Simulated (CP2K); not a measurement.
**C2H3Cl (SMILES C=CCl): revPBE-D3(BJ)/TZV2P-MOLOPT-PBE-GTH (core potential)**

What is the energy change on altering one bond length of C2H3Cl at revPBE-D3(BJ)/TZV2P-MOLOPT-PBE-GTH (core potential)? 

The results are computed with CP2K 2026.2.

**What was measured.**

NIST CCCBDB quotes, for the gas: dipole moment 1.45 D.

The results are compared with them further down.

## (1) Starting point

The species is C2H3Cl (6 atoms), meant as a singlet with charge 0. As SMILES, `C=CCl`. The coordinates come from a PBE0-D4/def2-TZVP relaxation.

Bond lengths: C1–C2 1.320 Å, C2–Cl3 1.721 Å, C1–H4 1.083 Å, C1–H5 1.083 Å, C2–H6 1.083 Å. Angles: C1–C2–Cl3 123.5°, C1–C2–H6 123.6°, Cl3–C2–H6 112.9°, C2–C1–H4 122.1°, C2–C1–H5 119.4°, H4–C1–H5 118.4°.

## (2) The energy at revPBE-D3(BJ)/TZV2P-MOLOPT-PBE-GTH (core potential)

The input, molecule.inp:

```
&GLOBAL
    PROJECT_NAME molecule
    RUN_TYPE ENERGY
    PRINT_LEVEL MEDIUM
&END GLOBAL
&FORCE_EVAL
    METHOD QS
    &DFT
        BASIS_SET_FILE_NAME BASIS_MOLOPT_UZH
        POTENTIAL_FILE_NAME POTENTIAL_UZH
        &QS
            METHOD GPW
            EPS_DEFAULT 1.0E-10
        &END QS
        &MGRID
            CUTOFF 400
            REL_CUTOFF 50
            NGRIDS 4
        &END MGRID
        &POISSON
            PERIODIC NONE
            POISSON_SOLVER MULTIPOLE
        &END POISSON
        &SCF
            SCF_GUESS ATOMIC
            EPS_SCF 1.0E-06
            MAX_SCF 100
            ADDED_MOS 3
            &DIAGONALIZATION
                ALGORITHM STANDARD
            &END DIAGONALIZATION
            &MIXING
                METHOD DIRECT_P_MIXING
                ALPHA 0.4
            &END MIXING
        &END SCF
        &XC
            &XC_FUNCTIONAL
                &PBE
                    PARAMETRIZATION REVPBE
                &END PBE
            &END XC_FUNCTIONAL
            &VDW_POTENTIAL
                POTENTIAL_TYPE PAIR_POTENTIAL
                &PAIR_POTENTIAL
                    TYPE DFTD3(BJ)
                    PARAMETER_FILE_NAME dftd3.dat
                    REFERENCE_FUNCTIONAL revPBE
                    R_CUTOFF 15
                &END PAIR_POTENTIAL
            &END VDW_POTENTIAL
        &END XC
        &PRINT
            &MOMENTS
                PERIODIC F
                REFERENCE COM
                MAX_MOMENT 1
            &END MOMENTS
            &MO ON
                ENERGIES T
                OCCUPATION_NUMBERS T
                NDIGITS 6
                &EACH
                    QS_SCF 0
                &END EACH
                ADD_LAST NUMERIC
            &END MO
            &HIRSHFELD OFF
            &END HIRSHFELD
        &END PRINT
    &END DFT
    &SUBSYS
        &CELL
            ABC 8.8 9.8 9.2
            PERIODIC NONE
        &END CELL
        &COORD
            C     -0.461860     0.202020    -0.539180
            C      0.378470    -0.011560     0.455830
            Cl     0.897380    -1.579540     0.939640
            H     -0.883050    -0.607730    -1.121290
            H     -0.744690     1.217510    -0.788270
            H      0.813760     0.779300     1.053260
        &END COORD
        &TOPOLOGY
            &CENTER_COORDINATES
            &END CENTER_COORDINATES
        &END TOPOLOGY
        &KIND C
            BASIS_SET TZV2P-MOLOPT-PBE-GTH-q4
            POTENTIAL GTH-PBE-q4
        &END KIND
        &KIND Cl
            BASIS_SET TZV2P-MOLOPT-PBE-GTH-q7
            POTENTIAL GTH-PBE-q7
        &END KIND
        &KIND H
            BASIS_SET TZV2P-MOLOPT-PBE-GTH-q1
            POTENTIAL GTH-PBE-q1
        &END KIND
    &END SUBSYS
&END FORCE_EVAL
```

On the command line:

```bash
$ OMP_NUM_THREADS=1 cp2k.psmp -i molecule.inp -o molecule.out
```

Log:

```text
CP2K| version string:                                       CP2K version 2026.2
[...]
 GLOBAL| Method name                                                        CP2K
[...]
 GLOBAL| Run type                                                         ENERGY
[...]
 DFT| Spin restricted Kohn-Sham (RKS) calculation                            RKS
 DFT| Multiplicity                                                             1
[...]
 DFT| Charge                                                                   0
[...]
 FUNCTIONAL| PBE:
[...]
 QS| Method:                                                                 GPW
[...]
 QS| Density cutoff [a.u.]:                                                200.0
[...]
 QS| Relative density cutoff [a.u.]:                                        25.0
[...]
                             - Atoms:                                          6
[...]
                             - Spherical basis functions:                    129
[...]
 Number of electrons:                                                         18
[...]
     1 P_Mix/Diag. 0.40E+00    0.9     0.78825621       -27.8775467895 -2.79E+01
[...]
    14 DIIS/Diag.  0.12E-05    0.9     0.00000097       -28.1663377788 -6.71E-12
  *** SCF run converged in    14 steps ***
[...]
  Overlap energy of the core charge distribution:               0.00000239804805
  Self energy of the core charge distribution:                -64.58401919664733
  Core Hamiltonian energy:                                     17.55641316839935
  Hartree energy:                                              26.35114080613841
  Exchange-correlation energy:                                 -7.48021834498259
  Dispersion energy:                                           -0.00965660973901
  Total energy:                                               -28.16633777878312
[...]
                     Mulliken Population Analysis
 #  Atom  Element  Kind  Atomic population                           Net charge
       1     C        1          3.971957                              0.028043
       2     C        1          3.739742                              0.260258
       3     Cl       2          7.292165                             -0.292165
       4     H        3          0.990639                              0.009361
       5     H        3          1.016959                             -0.016959
       6     H        3          0.988537                              0.011463
 # Total charge                             18.000000                 -0.000000
[...]
  Dipole moment [Debye]
    X= -0.4446276E+00 Y=  0.1181398E+01 Z= -0.4283157E+00  Total=      1.3329848
 ENERGY| Total FORCE_EVAL ( QS ) energy [hartree]            -28.166337778783124
[...]
```

Wall time 15 s (1 thread of Arm Neoverse V1, shared host); peak memory 0.68 GiB.

## (3) The distorted shape, same level

The input, calc.inp:

```
&GLOBAL
  PROJECT calc
  RUN_TYPE ENERGY
  PRINT_LEVEL MEDIUM
&END
&FORCE_EVAL
  METHOD Quickstep
  &DFT
    BASIS_SET_FILE_NAME BASIS_MOLOPT_UZH
    POTENTIAL_FILE_NAME POTENTIAL_UZH
    CHARGE 0
    MULTIPLICITY 1
    &QS
      METHOD GPW
      EPS_DEFAULT 1.0E-10
    &END
    ! real-space grids
    &MGRID
      CUTOFF 400
      REL_CUTOFF 50
      NGRIDS 4
    &END
    ! isolated system
    &POISSON
      PERIODIC NONE
      POISSON_SOLVER MULTIPOLE
    &END
    ! SCF settings
    &SCF
      SCF_GUESS ATOMIC
      EPS_SCF 1.0E-06
      MAX_SCF 150
      ADDED_MOS 10
      &DIAGONALIZATION
        ALGORITHM STANDARD
      &END
      &MIXING
        METHOD DIRECT_P_MIXING
        ALPHA 0.4
      &END
    &END
    &XC
      &XC_FUNCTIONAL
        &PBE
          PARAMETRIZATION REVPBE
        &END
      &END
      &VDW_POTENTIAL
        POTENTIAL_TYPE PAIR_POTENTIAL
        &PAIR_POTENTIAL
          TYPE DFTD3(BJ)
          PARAMETER_FILE_NAME dftd3.dat
          REFERENCE_FUNCTIONAL revPBE
          R_CUTOFF 15
        &END
      &END
    &END
    ! extra output
    &PRINT
      &MOMENTS
        PERIODIC F
        REFERENCE COM
        MAX_MOMENT 1
      &END
      &MO ON
        ENERGIES T
        OCCUPATION_NUMBERS T
        NDIGITS 6
        &EACH
          QS_SCF 0
        &END
        ADD_LAST NUMERIC
      &END
      &HIRSHFELD OFF
      &END
    &END
  &END
  &SUBSYS
    &CELL
      ABC [angstrom] 8.8 9.8 9.3
      PERIODIC NONE
    &END
    &COORD
      C     -0.398662     0.323520    -0.451837
      C      0.441668     0.109940     0.543173
      Cl     0.960578    -1.458040     1.026983
      H     -0.883050    -0.607730    -1.121290
      H     -0.681492     1.339010    -0.700927
      H      0.876958     0.900800     1.140603
    &END
    &TOPOLOGY
      &CENTER_COORDINATES
      &END
    &END
    &KIND C
      BASIS_SET TZV2P-MOLOPT-PBE-GTH-q4
      POTENTIAL GTH-PBE-q4
    &END
    &KIND Cl
      BASIS_SET TZV2P-MOLOPT-PBE-GTH-q7
      POTENTIAL GTH-PBE-q7
    &END
    &KIND H
      BASIS_SET TZV2P-MOLOPT-PBE-GTH-q1
      POTENTIAL GTH-PBE-q1
    &END
  &END
&END
```

On the command line:

```bash
$ OMP_NUM_THREADS=1 cp2k.psmp -i calc.inp > calc.out 2>&1
```

Log:

```text
CP2K| version string:                                       CP2K version 2026.2
[...]
 GLOBAL| Method name                                                        CP2K
[...]
 GLOBAL| Run type                                                         ENERGY
[...]
 DFT| Spin restricted Kohn-Sham (RKS) calculation                            RKS
 DFT| Multiplicity                                                             1
[...]
 DFT| Charge                                                                   0
[...]
 FUNCTIONAL| PBE:
[...]
 QS| Method:                                                                 GPW
[...]
 QS| Density cutoff [a.u.]:                                                200.0
[...]
 QS| Relative density cutoff [a.u.]:                                        25.0
[...]
                             - Atoms:                                          6
[...]
                             - Spherical basis functions:                    129
[...]
 Number of electrons:                                                         18
[...]
     1 P_Mix/Diag. 0.40E+00    1.0     0.78977670       -27.8636043730 -2.79E+01
[...]
    15 DIIS/Diag.  0.15E-06    1.0     0.00000044       -28.1546652415 -5.21E-12
  *** SCF run converged in    15 steps ***
[...]
  Overlap energy of the core charge distribution:               0.00000200929700
  Self energy of the core charge distribution:                -64.58401919664733
  Core Hamiltonian energy:                                     17.41376480806078
  Hartree energy:                                              26.45518154787464
  Exchange-correlation energy:                                 -7.42998532202999
  Dispersion energy:                                           -0.00960908808001
  Total energy:                                               -28.15466524152492
[...]
                     Mulliken Population Analysis
 #  Atom  Element  Kind  Atomic population                           Net charge
       1     C        1          3.943039                              0.056961
       2     C        1          3.762101                              0.237899
       3     Cl       2          7.291955                             -0.291955
       4     H        3          1.004176                             -0.004176
       5     H        3          1.011773                             -0.011773
       6     H        3          0.986957                              0.013043
 # Total charge                             18.000000                 -0.000000
[...]
  Dipole moment [Debye]
    X= -0.4217390E+00 Y=  0.1200194E+01 Z= -0.3988423E+00  Total=      1.3331933
 ENERGY| Total FORCE_EVAL ( QS ) energy [hartree]            -28.154665241524924
[...]
```

It took 18 s on 1 thread of Arm Neoverse V1, shared host; peak memory 0.68 GiB.

## (4) Outcome

At revPBE-D3(BJ)/TZV2P-MOLOPT-PBE-GTH (core potential):

| quantity | value |
| --- | --- |
| first shape: total energy | -28.16634 Eh |
| first shape: dipole moment | 1.33 D |
| first shape: HOMO energy | -6.31 eV |
| first shape: LUMO energy | -1.16 eV |
| first shape: HOMO–LUMO gap | 5.15 eV |
| first shape: dispersion energy | -25.35 kJ/mol |
| distorted shape: total energy | -28.15467 Eh |
| distorted shape: dipole moment | 1.33 D |
| distorted shape: HOMO energy | -6.32 eV |
| distorted shape: LUMO energy | -1.16 eV |
| distorted shape: HOMO–LUMO gap | 5.16 eV |
| distorted shape: dispersion energy | -25.23 kJ/mol |
| energy change with the C1–H4 bond stretched from 1.083 to 1.245 Å | 0.318 eV |

In words: With the C1–H4 bond stretched from 1.083 to 1.245 Å the energy rises by 0.32 eV (7.3 kcal/mol). The first shape isn't relaxed at this level, so the change isn't measured from a minimum. The measured dipole moment is 1.45 D (NIST CCCBDB); the computed value is 0.12 D (8 %) too low.
